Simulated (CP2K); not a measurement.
# C3H3N (acrylonitrile): B3LYP/6-31G(d) (spherical functions)

What is the vertical ionisation energy of C3H3N (acrylonitrile) at B3LYP/6-31G* (spherical functions)? 

The results are computed with CP2K 2026.2.

2 further runs of the same task are left out: 2 set aside as unsound or not needed.

**Measured values to compare with.**

From NIST CCCBDB, for the gas: dipole moment 3.87 D.

How close the calculation comes is told below.

## (1) Starting point

C3H3N has 7 atoms, charge 0, and is taken as a singlet. As SMILES, `C=CC#N`. The coordinates come from a PBE0-D4/def2-TZVP relaxation.

Bond lengths: C1–C2 1.329 Å, C2–C3 1.423 Å, C3–N4 1.152 Å, C1–H5 1.083 Å, C1–H6 1.083 Å, C2–H7 1.085 Å. Angles: C1–C2–C3 122.7°, C2–C3–N4 178.9°, C1–C2–H7 121.5°, C3–C2–H7 115.8°, C2–C1–H5 121.6°, C2–C1–H6 120.6°, H5–C1–H6 117.9°.

## (2) The energy at B3LYP/6-31G(d) (spherical functions)

The input, molecule.inp:

```
&GLOBAL
  PROJECT_NAME molecule
  RUN_TYPE ENERGY
  PRINT_LEVEL MEDIUM
&END GLOBAL
&FORCE_EVAL
  METHOD Quickstep
  &DFT
    BASIS_SET_FILE_NAME ./6_31gs.basis
    POTENTIAL_FILE_NAME POTENTIAL
    ! Quickstep
    &QS
      METHOD GAPW
      EPS_DEFAULT 1.0E-10
    &END QS
    ! real-space grids
    &MGRID
      CUTOFF 280
      REL_CUTOFF 50
      NGRIDS 4
    &END MGRID
    &POISSON
      PERIODIC NONE
      POISSON_SOLVER MULTIPOLE
    &END POISSON
    ! SCF settings
    &SCF
      SCF_GUESS ATOMIC
      EPS_SCF 1.0E-07
      MAX_SCF 150
      ADDED_MOS 5
      &DIAGONALIZATION
        ALGORITHM STANDARD
      &END DIAGONALIZATION
      &MIXING
        METHOD DIRECT_P_MIXING
        ALPHA 0.4
      &END MIXING
    &END SCF
    &XC
      &XC_FUNCTIONAL
        &HYB_GGA_XC_B3LYP
        &END HYB_GGA_XC_B3LYP
      &END XC_FUNCTIONAL
      &HF
        FRACTION 0.2
        &SCREENING
          EPS_SCHWARZ 1.0E-10
        &END SCREENING
        &MEMORY
          MAX_MEMORY 1050
        &END MEMORY
      &END HF
    &END XC
    ! extra output
    &PRINT
      &MOMENTS
        PERIODIC F
        REFERENCE COM
        MAX_MOMENT 1
      &END MOMENTS
      &MO ON
        ENERGIES T
        OCCUPATION_NUMBERS T
        NDIGITS 6
        &EACH
          QS_SCF 0
        &END EACH
        ADD_LAST NUMERIC
      &END MO
      &LOWDIN ON
      &END LOWDIN
      &HIRSHFELD OFF
      &END HIRSHFELD
    &END PRINT
  &END DFT
  &SUBSYS
    &CELL
      ABC 9.4 11.4 8.9
      PERIODIC NONE
    &END CELL
    &COORD
      C     -0.540840     0.829550    -0.350560
      C      0.371580     0.105220     0.289410
      C      0.413320    -1.315880     0.218830
      N      0.465120    -2.465750     0.175380
      H     -1.304630     0.366690    -0.963300
      H     -0.540500     1.909410    -0.272510
      H      1.135950     0.570750     0.902750
    &END COORD
    &TOPOLOGY
      &CENTER_COORDINATES
      &END CENTER_COORDINATES
    &END TOPOLOGY
    &KIND C
      BASIS_SET 6-31Gs
      POTENTIAL ALL
      LEBEDEV_GRID 194
      RADIAL_GRID 100
    &END KIND
    &KIND N
      BASIS_SET 6-31Gs
      POTENTIAL ALL
      LEBEDEV_GRID 194
      RADIAL_GRID 100
    &END KIND
    &KIND H
      BASIS_SET 6-31Gs
      POTENTIAL ALL
      LEBEDEV_GRID 194
      RADIAL_GRID 100
    &END KIND
  &END SUBSYS
&END FORCE_EVAL
```

On the command line:

```bash
$ OMP_NUM_THREADS=1 cp2k.psmp -i molecule.inp -o molecule.out
```

Standard output:

```text
CP2K| version string:                                       CP2K version 2026.2
[...]
 GLOBAL| Method name                                                        CP2K
[...]
 GLOBAL| Run type                                                         ENERGY
[...]
 DFT| Spin restricted Kohn-Sham (RKS) calculation                            RKS
 DFT| Multiplicity                                                             1
[...]
 DFT| Charge                                                                   0
[...]
 FUNCTIONAL| HYB_GGA_XC_B3LYP:
[...]
 QS| Method:                                                                GAPW
[...]
 QS| Density cutoff [a.u.]:                                                140.0
[...]
 QS| Relative density cutoff [a.u.]:                                        25.0
[...]
                             - Atoms:                                          7
[...]
                             - Spherical basis functions:                     62
[...]
 Number of electrons:                                                         28
[...]
     1 P_Mix/Diag. 0.40E+00    1.9     0.58412729      -171.5303987964 -1.72E+02
[...]
    16 DIIS/Diag.  0.23E-06    0.9     0.00000008      -170.8261815642 -1.42E-13
  *** SCF run converged in    16 steps ***
[...]
  Overlap energy of the core charge distribution:               0.00003888367436
  Self energy of the core charge distribution:               -139.36923847694638
  Core Hamiltonian energy:                                    -27.99554038618996
  Hartree energy:                                              53.93795975678029
  Exchange-correlation energy:                                 -7.56346675860829
  Hartree-Fock Exchange energy:                                -4.63110936140177
[...]
                     Mulliken Population Analysis
 #  Atom  Element  Kind  Atomic population                           Net charge
       1     C        1          6.288877                             -0.288877
       2     C        1          6.108224                             -0.108224
       3     C        1          5.836244                              0.163756
       4     N        2          7.305421                             -0.305421
       5     H        3          0.820285                              0.179715
       6     H        3          0.828625                              0.171375
       7     H        3          0.812324                              0.187676
 # Total charge                             28.000000                 -0.000000
[...]
  Dipole moment [Debye]
    X= -0.4492805E+00 Y=  0.3838604E+01 Z= -0.6381615E-01  Total=      3.8653335
 ENERGY| Total FORCE_EVAL ( QS ) energy [hartree]           -170.826181564167996
[...]
```

Wall time 16 s (1 thread of Arm Neoverse V2, shared host); peak memory 0.54 GiB.

## (3) The doublet cation, same level

The input, run.inp:

```
&FORCE_EVAL
 METHOD Quickstep
 &DFT
  BASIS_SET_FILE_NAME ./6_31gs.basis
  POTENTIAL_FILE_NAME POTENTIAL
  CHARGE 1
  MULTIPLICITY 2
  UNRESTRICTED_KOHN_SHAM T
  &QS
   METHOD GAPW
   EPS_DEFAULT 1.0E-10
  &END
  &MGRID
   CUTOFF 280
   REL_CUTOFF 50
   NGRIDS 4
  &END
  &POISSON
   PERIODIC NONE
   POISSON_SOLVER MULTIPOLE
  &END
  &SCF
   SCF_GUESS ATOMIC
   EPS_SCF 1.0E-06
   MAX_SCF 50
   &OT
    MINIMIZER DIIS
    PRECONDITIONER FULL_SINGLE_INVERSE
   &END
   &OUTER_SCF
    EPS_SCF 1.0E-06
    MAX_SCF 10
   &END
  &END
  &XC
   &XC_FUNCTIONAL
    &HYB_GGA_XC_B3LYP
    &END
   &END
   &HF
    FRACTION 0.2
    &SCREENING
     EPS_SCHWARZ 1.0E-10
    &END
    &MEMORY
     MAX_MEMORY 1050
    &END
   &END
  &END
  &PRINT
   &MOMENTS
    PERIODIC F
    REFERENCE COM
    MAX_MOMENT 1
   &END
   &MO_CUBES
    NLUMO 5
    NHOMO -1
    WRITE_CUBE F
   &END
   &LOWDIN ON
   &END
   &HIRSHFELD OFF
   &END
  &END
 &END
 &SUBSYS
  &CELL
   ABC 9.4 11.4 8.9
   PERIODIC NONE
  &END
  &COORD
   C     -0.540840     0.829550    -0.350560
   C      0.371580     0.105220     0.289410
   C      0.413320    -1.315880     0.218830
   N      0.465120    -2.465750     0.175380
   H     -1.304630     0.366690    -0.963300
   H     -0.540500     1.909410    -0.272510
   H      1.135950     0.570750     0.902750
  &END
  &TOPOLOGY
   &CENTER_COORDINATES
   &END
  &END
  &KIND C
   BASIS_SET 6-31Gs
   POTENTIAL ALL
   LEBEDEV_GRID 194
   RADIAL_GRID 100
  &END
  &KIND N
   BASIS_SET 6-31Gs
   POTENTIAL ALL
   LEBEDEV_GRID 194
   RADIAL_GRID 100
  &END
  &KIND H
   BASIS_SET 6-31Gs
   POTENTIAL ALL
   LEBEDEV_GRID 194
   RADIAL_GRID 100
  &END
 &END
&END

&GLOBAL
 PROJECT run
 RUN_TYPE ENERGY
 PRINT_LEVEL MEDIUM
&END
```

On the command line:

```bash
$ OMP_NUM_THREADS=1 cp2k.psmp run.inp > run.out
```

Standard output:

```text
CP2K| version string:                                       CP2K version 2026.2
[...]
 GLOBAL| Method name                                                        CP2K
[...]
 GLOBAL| Run type                                                         ENERGY
[...]
 DFT| Spin unrestricted (spin-polarized) Kohn-Sham calculation               UKS
 DFT| Multiplicity                                                             2
[...]
 DFT| Charge                                                                   1
[...]
 FUNCTIONAL| HYB_GGA_XC_B3LYP:
[...]
 QS| Method:                                                                GAPW
[...]
 QS| Density cutoff [a.u.]:                                                140.0
[...]
 QS| Relative density cutoff [a.u.]:                                        25.0
[...]
                             - Atoms:                                          7
[...]
                             - Spherical basis functions:                     62
[...]
 Number of electrons:                                                         14
[...]
     1 OT DIIS     0.80E-01    2.6     0.29987556      -157.3279059469 -1.57E+02
[...]
    45 OT DIIS     0.80E-01    1.6     0.00000071      -170.4380531236 -4.96E-11
  *** SCF run converged in    45 steps ***
[...]
  Overlap energy of the core charge distribution:               0.00003888367436
  Self energy of the core charge distribution:               -139.36923847694638
  Core Hamiltonian energy:                                    -28.32292889171455
  Hartree energy:                                              54.33674490060748
  Exchange-correlation energy:                                 -7.29141315678531
  Hartree-Fock Exchange energy:                                -4.57140430781343
[...]
                     Mulliken Population Analysis
 #  Atom  Element  Kind  Atomic population (alpha,beta) Net charge  Spin moment
       1     C        1         3.297176     2.856392    -0.153568     0.440785
       2     C        1         3.135022     2.863731     0.001246     0.271291
       3     C        1         2.793621     2.860344     0.346035    -0.066723
       4     N        2         3.759790     3.356325    -0.116115     0.403465
       5     H        3         0.340276     0.358430     0.301295    -0.018154
       6     H        3         0.338967     0.358576     0.302457    -0.019609
       7     H        3         0.335147     0.346203     0.318650    -0.011055
 # Total charge and spin       14.000000    13.000000     1.000000     1.000000
[...]
  Dipole moment [Debye]
    X= -0.9617871E+00 Y=  0.5144625E+01 Z= -0.3588984E+00  Total=      5.2460474
[...]
 HOMO - LUMO gap [eV] :    3.186101
 ENERGY| Total FORCE_EVAL ( QS ) energy [hartree]           -170.438053123558831
[...]
```

It took 5.2 min on 1 thread of Arm Neoverse V2, shared host; peak memory 0.66 GiB.

## (4) Outcome

Level: B3LYP/6-31G* (spherical functions).

```
                                          quantity          value
                       singlet C3H3N: total energy  -170.82618 Eh
                      singlet C3H3N: dipole moment         3.87 D
                        singlet C3H3N: HOMO energy       -7.89 eV
                        singlet C3H3N: LUMO energy       -1.45 eV
                      singlet C3H3N: HOMO–LUMO gap        6.44 eV
                      doublet cation: total energy  -170.43805 Eh
doublet cation: HOMO energy (highest over α and β)      -16.12 eV
 doublet cation: LUMO energy (lowest over α and β)      -13.23 eV
                              doublet cation: ⟨S²⟩          0.764
vertical ionisation energy (to the doublet cation)      10.562 eV
```

In words: Removing an electron at fixed nuclei costs 10.56 eV (1019 kJ/mol). The negative HOMO energy of the first species, 7.89 eV, lies 2.67 eV below that difference. At B3LYP/6-31G*: The measured dipole moment is 3.87 D (NIST CCCBDB); the computed value is within 0.01 D.
